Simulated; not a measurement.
# CH₅B (triplet): correlated methods under varied settings at distance B1–H4 along a hydrogen transfer = 1.866 Å

What do other methods and options give for CH₅B (triplet) at this geometry, and how long do they take?

Program: an electronic-structure code, Gaussian basis. Level of theory: the settings change from run to run. These are calculated values, not measurements.

7 further runs of the same task are left out: 6 that didn't finish, 1 set aside as unsound or not needed.

## 1. What is computed

The geometry derives from fragments relaxed apart (PBE0/def2-TZVP) and kept rigid, so it is no stationary point. A hydrogen atom is moved between rigid fragments.

7 atoms, charge 0, spin multiplicity 3.

Atoms are counted from 1 here; the program's logs count them from 0.

Bond lengths: B1–H2 1.193 Å, B1–H3 1.193 Å, H4–C5 1.090 Å, C5–H6 1.079 Å, C5–H7 1.079 Å. Angles: H2–B1–H3 120.0°, H4–C5–H6 112.6°, H4–C5–H7 112.6°, H6–C5–H7 134.8°.

## 2. BCCD/cc-pVDZ

Contents of in.yaml:

```yaml
crystal:
  periodic: [false, false, false]
  atoms:
    - {symbol: B, position_ang: [-1.542491, 0.000000, 0.000000]}
    - {symbol: H, position_ang: [-2.139224, 1.033571, 0.000000]}
    - {symbol: H, position_ang: [-2.139224, -1.033571, 0.000000]}
    - {symbol: H, position_ang: [0.323509, 0.000000, 0.000000]}
    - {symbol: C, position_ang: [1.413509, 0.000000, 0.000000]}
    - {symbol: H, position_ang: [1.827977, 0.000000, 0.996161]}
    - {symbol: H, position_ang: [1.827977, 0.000000, -0.996161]}
basis:
  gaussian: {orbitals: cc-pVDZ}
magnetization: {spin_polarized: true, initial_magnetization: 2}
hamiltonian: {xc: {name: PBE0}, pseudopotentials: {relativity: scalar}}
correlation: {method: bccd, electrons: valence, diis_vectors: 2}
scf: {lower_state_search: off}
```

Started as:

```console
$ dft run in.yaml --threads 1 --pin off --events-out ev --progress --plain --max-ram 2393MiB
```

Output (excerpt; [...] marks lines left out):

```text
Functional definition: PBE0
  name "PBE0"
  cite "Adamo & Barone, J. Chem. Phys. 110, 6158 (1999) doi:10.1063/1.478522"
  cite "Perdew, Burke & Ernzerhof, Phys. Rev. Lett. 77, 3865 (1996) doi:10.1103/PhysRevLett.77.3865"
  parent pbe
[...]
478 factors; integrals over basis functions are off by at most 1.4e-3 eV
[...]
mean field -1787.13999462 eV, -65.6761834352 hartree, gradient 7.6e-6 eV, S^2 2.007752; 0 other end points of the search recorded, 0 dependent functions left out
2 core orbitals not correlated: weight in the atoms' cores, before any rotation towards them, 1.000 or more for the frozen orbitals, at most 0.000 for the correlated occupied ones
reference -1777.02472971 eV, -65.3044543064 hartree; 7, 5 occupied and 44, 46 virtual orbitals, 478 factors
second order -5.56935686 eV of doubles, -0.12225036 eV of singles
cycle   1  -6.47803216 eV  change   -7.9e-1 eV  update   5.5e-2
[...]
cycle  11  -6.74877852 eV  change    9.4e-6 eV  update   8.9e-6
Total energy: -1783.77350823 eV, -65.5524673424 hartree
Relativity: scalar
Checks for a lower state left out: stability, starts, cluster_reference, orbital_swaps, neighbouring_geometries, increment
```

It took 1.7 s on 1 thread of Arm Neoverse V2, shared host.

From the report: ⟨S²⟩ of the determinant 2.008 (pure triplet: 2.00); correlation -6.7488 eV; largest double amplitude 0.05.

## 3. HF/cc-pVDZ

in.yaml: that of step 2 with these lines changed.

```diff
@@ -13,4 +13,3 @@
 magnetization: {spin_polarized: true, initial_magnetization: 2}
-hamiltonian: {xc: {name: PBE0}, pseudopotentials: {relativity: scalar}}
-correlation: {method: bccd, electrons: valence, diis_vectors: 2}
-scf: {lower_state_search: off}
+hamiltonian: {xc: hf}
+output: {forces: true, orbitals: {seedname: orbitals}}
```

Same command.

Output (excerpt; [...] marks lines left out):

```text
Functional definition: HF
  name "HF"
  cite "Fock, Z. Phys. 61, 126 (1930) doi:10.1007/BF01340294"
  parent pbe
[...]
478 factors; integrals over basis functions are off by at most 1.4e-3 eV
[...]
mean field -1776.66202787 eV, -65.2911252595 hartree, gradient 1.5e-5 eV, S^2 2.021110; 0 other end points of the search recorded, 0 dependent functions left out
[...]
reference -1776.66202787 eV, -65.2911252595 hartree; 9, 7 occupied and 44, 46 virtual orbitals, 478 factors
Total energy: -1776.66202787 eV, -65.2911252595 hartree
Atom 0 at    -1.542491     0.000000     0.000000 Å, force    -1.544708     0.000000     0.000000 eV/Å
Atom 1 at    -2.139224     1.033571     0.000000 Å, force     0.144736     0.271706     0.000000 eV/Å
Atom 2 at    -2.139224    -1.033571     0.000000 Å, force     0.144736    -0.271706    -0.000000 eV/Å
Atom 3 at     0.323509     0.000000     0.000000 Å, force     0.196228     0.000000    -0.000000 eV/Å
Atom 4 at     1.413509     0.000000     0.000000 Å, force    -0.865069     0.000000     0.000000 eV/Å
Atom 5 at     1.827977     0.000000     0.996161 Å, force     0.962039    -0.000000    -0.312630 eV/Å
Atom 6 at     1.827977     0.000000    -0.996161 Å, force     0.962039    -0.000000     0.312630 eV/Å
Dipole moment:    -0.050610     0.000000    -0.000000 e Å
```

It took 0.45 s on 1 thread of Arm Neoverse V2, shared host.

From the report: ⟨S²⟩ of the determinant 2.021 (pure triplet: 2.00).

## 4. BCCD(T) on ROHF/cc-pVDZ

in.yaml: that of step 3 with these lines changed.

```diff
@@ -12,4 +12,4 @@
   gaussian: {orbitals: cc-pVDZ}
-magnetization: {spin_polarized: true, initial_magnetization: 2}
-hamiltonian: {xc: hf}
-output: {forces: true, orbitals: {seedname: orbitals}}
+magnetization: {spin_polarized: false, initial_magnetization: 2}
+correlation: {method: bccd_t, electrons: outside_noble_gas}
+accuracy: high
```

Launched as before.

Output (excerpt; [...] marks lines left out):

```text
Functional definition: HF
  name "HF"
  cite "Fock, Z. Phys. 61, 126 (1930) doi:10.1007/BF01340294"
  parent pbe
[...]
1158 factors; integrals over basis functions are off by at most 3.3e-9 eV
[...]
mean field -1776.46369110 eV, -65.2838365177 hartree, gradient 1.6e-8 eV, S^2 2.000000; 6 other end points of the search recorded, 0 dependent functions left out
[...]
determinant -1776.46369110 eV, -65.2838365177 hartree, with singles and doubles -1783.24111634 eV, -65.5329023012 hartree
determinant -1775.29637433 eV, -65.2409384174 hartree, with singles and doubles -1782.23608264 eV, -65.4959679939 hartree
2 core orbitals not correlated: weight in the atoms' cores, before any rotation towards them, 1.000 or more for the frozen orbitals, at most 0.000 for the correlated occupied ones
reference -1776.46369110 eV, -65.2838365177 hartree; 7, 5 occupied and 44, 46 virtual orbitals, 1158 factors
second order -5.50556528 eV of doubles, -0.10955612 eV of singles
cycle   1  -6.77818193 eV  change   -7.6e-4 eV  update   3.3e-3
[...]
cycle  18  -6.77581529 eV  change   9.4e-10 eV  update  8.0e-10
perturbative correction -0.12440827 eV, -0.0045719197 hartree
Total energy: -1783.36391467 eV, -65.5374150567 hartree
```

It took 7 s on 1 thread of Arm Neoverse V2, shared host; peak memory 0.34 GiB.

From the report: correlation -6.9002 eV; largest double amplitude 0.05.

## 5. CCSDT(Q)/B on ROHF/STO-3G

in.yaml: that of step 4 with these lines changed.

```diff
@@ -11,5 +11,7 @@
 basis:
-  gaussian: {orbitals: cc-pVDZ}
+  gaussian: {orbitals: STO-3G, point_charges: [{charge: -1.00, position_ang: [6.719, 0.052, 0.658]}]}
 magnetization: {spin_polarized: false, initial_magnetization: 2}
-correlation: {method: bccd_t, electrons: outside_noble_gas}
+correlation: {method: ccsdt_q_b, electrons: outside_noble_gas}
 accuracy: high
+scf: {omitted_lower_state_checks: [cluster_reference]}
+output: {forces: true}
```

The command is unchanged.

Output (excerpt; [...] marks lines left out):

```text
Functional definition: HF
  name "HF"
  cite "Fock, Z. Phys. 61, 126 (1930) doi:10.1007/BF01340294"
  parent pbe
[...]
244 factors; integrals over basis functions are off by at most 1.1e-8 eV
[...]
mean field -1754.06544991 eV, -64.4607163361 hartree, gradient 1.1e-8 eV, S^2 2.000000; 2 other end points of the search recorded, 0 dependent functions left out
2 core orbitals not correlated: weight in the atoms' cores, before any rotation towards them, 1.000 or more for the frozen orbitals, at most 0.000 for the correlated occupied ones
reference -1754.06544991 eV, -64.4607163361 hartree; 7, 5 occupied and 6, 8 virtual orbitals, 244 factors
second order -1.77920242 eV of doubles, -0.08649292 eV of singles
cycle   1  -2.45883138 eV  change   -5.9e-1 eV  update   5.9e-2
[...]
cycle  27  -2.83281245 eV  change   3.9e-10 eV  update   1.4e-9
perturbative correction -0.00055142 eV, -0.0000202644 hartree
[...]
Total energy: -1756.89881379 eV, -64.5648405380 hartree
Atom 0 at    -1.542491     0.000000     0.000000 Å, force    -1.232019     0.000283    -0.003936 eV/Å
Atom 1 at    -2.139224     1.033571     0.000000 Å, force     0.160163    -0.093497     0.001928 eV/Å
Atom 2 at    -2.139224    -1.033571     0.000000 Å, force     0.160084     0.093242     0.001944 eV/Å
Atom 3 at     0.323509     0.000000     0.000000 Å, force    -0.863074     0.000218    -0.006942 eV/Å
Atom 4 at     1.413509     0.000000     0.000000 Å, force    -1.033559    -0.001170     0.002825 eV/Å
Atom 5 at     1.827977     0.000000     0.996161 Å, force     1.412075     0.000521     0.407978 eV/Å
Atom 6 at     1.827977     0.000000    -0.996161 Å, force     1.394104     0.000406    -0.406290 eV/Å
Dipole moment:     0.037565     0.000154     0.005628 e Å
Checks for a lower state left out: cluster_reference
```

Wall time 8.5 s (1 thread of Arm Neoverse V2, shared host).

From the report: correlation -2.8334 eV; T1 0.017; largest double amplitude 0.06.

## 6. All runs side by side

Where basis and cores are those of an earlier UCCSDT(Q)/cc-pVDZ run (-1783.3930 eV), and the state is the same kind, the miss against it is given.

| level | correlated | functions | energy (eV) | from UCCSDT(Q) (meV) | time |
| --- | --- | --- | --- | --- | --- |
| BCCD/cc-pVDZ (on PBE0 orbitals, relativity set) | valence | 53 | -1783.7735 |  | 1.7 s |
| HF/cc-pVDZ |  | 53 | -1776.6620 | 6731.0 | 0.45 s |
| BCCD(T) on ROHF/cc-pVDZ | outside noble gas | 53 | -1783.3639 | 29.1 | 7 s |
| CCSDT(Q)/B on ROHF/STO-3G (beside a point charge) | outside noble gas | 15 | -1756.8988 |  | 8.5 s |

## 7. What came out

```
quantity                                                     value
    runs                                                         4
quickest                                        HF/cc-pVDZ, 0.45 s
 slowest  CCSDT(Q)/B on ROHF/STO-3G (beside a point charge), 8.5 s
```

What this shows: Total energies in different bases, with other cores or another treatment of relativity can't be set against each other. CCSDT(Q)/B on ROHF/STO-3G (beside a point charge) took 19 times as long as HF/cc-pVDZ; the jobs differ in more than the method. Hartree-Fock, CASSCF and CASCI lack dynamic correlation by design.
